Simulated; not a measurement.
### Question
Rh (fcc (Cu type), Fm-3m) is relaxed with DFT-r²SCAN+D4 with PAW potentials. What lattice parameters of the conventional cell result?

### Answer
a = 3.788 Å.

Measured, for comparison: a (Å) 3.794 [static lattice; 0 K; as given in Daniel Mejia-Rodriguez, S. B. Trickey, Physical review. B. (2018), arXiv:1807.09216] against 3.788. The calculation is for a static lattice.

Symmetry was held in the r²SCAN+D4 relaxation. No spin polarisation was allowed. The pairwise dispersion correction was not fitted to metals.

Potentials: the later of the program's two PAW sets.
